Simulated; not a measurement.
A run. Input:

Input:
```yaml
crystal:
  lattice:
    - [4.3172112275, 0.0, 0.0]
    - [-2.1586056138, 3.7388145965, 0.0]
    - [0.0, 0.0, 5.9569659032]
  atoms:
    - { symbol: Te, position: [0.2838091746, 0.0, 0.3333333333] }
    - { symbol: Te, position: [0.0, 0.2838091746, 0.6666666667] }
    - { symbol: Te, position: [0.7161908254, 0.7161908254, 0.0] }
kpoints:
  mp_grid: { grid: [11, 11, 7] }
  band_path:
    path:
      - [[0.0, 0.0, 0.0], [0.5, 0.0, 0.0], [0.3333333333, 0.3333333333, 0.0], [0.0, 0.0, 0.0], [0.0, 0.0, 0.5], [0.5, 0.0, 0.5], [0.3333333333, 0.3333333333, 0.5], [0.0, 0.0, 0.5]]  # Γ-M-K-Γ-A-L-H-A
      - [[0.5, 0.0, 0.5], [0.5, 0.0, 0.0]]  # L-M
      - [[0.3333333333, 0.3333333333, 0.5], [0.3333333333, 0.3333333333, 0.0]]  # H-K
    npoints: 12
basis: { xc_grid: 2 }
hamiltonian:
  xc: pbesol
  pseudopotentials: { kind: paw }
scf:
  n_extra_bands: 8
  convergence: { dr2_threshold: 0.0000000001 }
  occupations: { method: gaussian, width: 0.05 }
checkpoint: { write: metal.run }
output:
  forces: true
  stress: true
  eigenvalues: true
  cutoff_correction: 700 eV
  dos:
    e_range: [-15.0, 12.0]
    de: 0.05
    nscf_kmesh: { grid: [17, 17, 11] }
    projected: { site_lists: { cell: [Te] } }
```

Output (shortened):

```
Pseudopotential: Te, paw, valence charge 16
Functional definition: PBEsol
Crystal: 3 atoms, lattice volume = 96.153 Å³
Basis set: ecut = 420 eV, 1897 PW (Γ), exchange–correlation on 60×60×80 points (8 copies of the dense FFT grid, shifted against one another)
Bands: 32, of which v1, the nominal top of the filled ones, is band 24 counted from 1 (23 counted from 0)
Symmetry: 6 space group operations
Space group: P3121 (ITA 152), of the structure as read, at distance tolerance 4.6e-5 Å
k-points: 94 of 847 (time reversal used)
SCF iter   1: F=—  HF=-20704.542163 eV  |F-HF|=—  |Δ(HF+E_count)|=         —  Δρ=1.98e-3  dr2=2.42e-3  ethr=1.77e-3  ⟨swp⟩=8.3  Hψ=15192  notcnv=0  defer=49
preconditioner: auto → Resta (q_TF=auto, 2.430 Å⁻¹)
SCF iter   2: F=—  HF=-20704.538909 eV  |F-HF|=—  |Δ(HF+E_count)|=   3.25e-3  Δρ=1.09e-3  dr2=6.96e-4  ethr=5.04e-6  ⟨swp⟩=2.9  Hψ=5888  notcnv=0  defer=127
SCF iter   3: F=—  HF=-20704.538972 eV  |F-HF|=—  |Δ(HF+E_count)|=   6.24e-5  Δρ=2.90e-4  dr2=7.68e-5  ethr=1.45e-6  ⟨swp⟩=2.0  Hψ=4961  notcnv=0  defer=127
SCF iter   4: F=—  HF=-20704.538943 eV  |F-HF|=—  |Δ(HF+E_count)|=   2.84e-5  Δρ=1.32e-4  dr2=1.71e-5  ethr=1.60e-7  ⟨swp⟩=2.0  Hψ=4950  notcnv=0  defer=127
SCF iter   5: F=—  HF=-20704.538954 eV  |F-HF|=—  |Δ(HF+E_count)|=   1.09e-5  Δρ=2.11e-5  dr2=5.83e-7  ethr=3.55e-8  ⟨swp⟩=3.0  Hψ=5024  notcnv=0  defer=127
SCF iter   6: F=—  HF=-20704.538960 eV  |F-HF|=—  |Δ(HF+E_count)|=   6.16e-6  Δρ=7.22e-6  dr2=4.48e-8  ethr=1.21e-9  ⟨swp⟩=2.0  Hψ=4961  notcnv=0  defer=127
SCF iter   7: F=—  HF=-20704.538961 eV  |F-HF|=—  |Δ(HF+E_count)|=   4.60e-8  Δρ=1.10e-6  dr2=9.58e-10  ethr=9.33e-11  ⟨swp⟩=3.0  Hψ=4978  notcnv=0  defer=127
SCF iter   8: F=-20704.538961 eV  HF=-20704.538961 eV  |F-HF|=4.00e-11  |Δ(HF+E_count)|=   1.08e-9  Δρ=1.77e-7  dr2=2.95e-11  ethr=1.00e-12  ⟨swp⟩=10.8  Hψ=15139  notcnv=0
SCF 1 converged in 8 iterations: F = -20704.538961 eV  dr2 = 2.95e-11
NSCF: frozen V_eff on 111 k-points
NSCF: frozen V_eff on 318 k-points
SCF converged after 8 iterations
Free energy (F): -20704.538961 eV
Harris-Foulkes:  -20704.538961 eV  (|F-HF|=4.00e-11)
Internal energy: -20704.538961 eV  (E = F + TS)
E sigma→0 (E₀):  -20704.538961 eV
Estimated correction to a cutoff of 700 eV: -0.003705 eV
Fermi energy:    9.595668 eV
--- Per-component energies (eV) ---
  E_band       = -765.831205
  E_kinetic    = 542.059896
  E_local      = -3630.874546  (includes V_loc(G=0)·N_el)
  E_nonlocal   = -924.192997
  E_hartree    = 2349.266864
  E_xc         = -370.327547
  E_vxc        = -312.648708  (∫ρ·V_xc dr)
  E_paw        = -13752.870009  (= ΣΔE_a)
  E_vpaw       = -1138.707597  (= ΣTr[D̂ρ^β])
  E_aug_tail   = -0.000627  (compensation charges beyond the density's cutoff)
  E_ewald      = -4918.724440
  E_core_change = 1.124446  (= ΣΔE_core)
  E_smearing   =  0.000000  (= −TS)
  E_closure    = 0.000000  (closes the sum)
  Σ components = -20704.538961   (vs F -20704.538961, Δ=0.00e0)
  [band-id]    e_kinetic+e_local+e_nonlocal+2·e_hartree+e_vxc+e_vpaw+e_augmentation_tail = -765.830851   (vs E_band -765.831205, Δ=3.54e-4)
--- Forces (eV/Å), atoms counted from 1 ---
  atom   1  Te     0.00322513     0.00000000     0.00000000
  atom   2  Te    -0.00161256     0.00279304     0.00000000
  atom   3  Te    -0.00161256    -0.00279304     0.00000000
  max |Σ_I F_I| component: 1.95e-18 eV/Å
--- Stress (GPa, compression-positive) ---
       -0.008497       0.000000       0.000000
        0.000000      -0.008497       0.000000
        0.000000       0.000000      -0.014527
  P = ⅓ Tr σ = -0.0105 GPa (-0.105 kbar)
--- Band table (eV; the first three rows and the last of 94) ---
  k-point 0: bands = ["-27.8866", "-27.8866", "-27.8435", "-27.8435", "-27.8429", "-27.7796", "-27.7284", "-27.7284", "-27.7278", "-27.7019", "-27.6954", "-27.6954", "-27.6731", "-27.6610", "-27.6610", "-4.3854", "-0.9981", "-0.9981", "6.5897", "6.9287", …
  k-point 1: bands = ["-27.8950", "-27.8762", "-27.8474", "-27.8435", "-27.8383", "-27.7837", "-27.7297", "-27.7280", "-27.7265", "-27.7015", "-27.6958", "-27.6956", "-27.6711", "-27.6642", "-27.6583", "-4.3108", "-1.8299", "-0.1322", "6.4828", "6.6218", …
  k-point 2: bands = ["-27.9007", "-27.8651", "-27.8501", "-27.8455", "-27.8312", "-27.7944", "-27.7304", "-27.7287", "-27.7246", "-27.7006", "-27.6964", "-27.6964", "-27.6670", "-27.6665", "-27.6573", "-4.0879", "-2.5775", "0.6691", "5.9209", "6.7074", …
  k-point 93: bands = ["-27.9017", "-27.8523", "-27.8480", "-27.8463", "-27.8179", "-27.8054", "-27.7327", "-27.7311", "-27.7195", "-27.7040", "-27.6958", "-27.6945", "-27.6824", "-27.6746", "-27.6442", "-2.4090", "-2.1232", "-0.9847", "3.9077", "4.2122", …
```

Cost: roughly 120 core-seconds on shared cores.

Space group P3_121 (trigonal Se type). The cell was relaxed with PBEsol under the symmetry of its start. A crystal of weakly bound chains computed without a dispersion correction: the cell and the soft elastic constants depend strongly on that. The measured gap is 0.33 eV (compiled measured gap; kind and temperature not stated; temperature not stated; as given in Manish Kothakonda, Aaron D. Kaplan, Eric B. Isaacs et al., ACS Materials Au (2022), arXiv:2208.02841), which this level misses. Scalar-relativistic: spin–orbit coupling is off unless named, which matters more the heavier the elements.

Potentials: the later of the program's two PAW sets.

The program is a plane-wave DFT code.
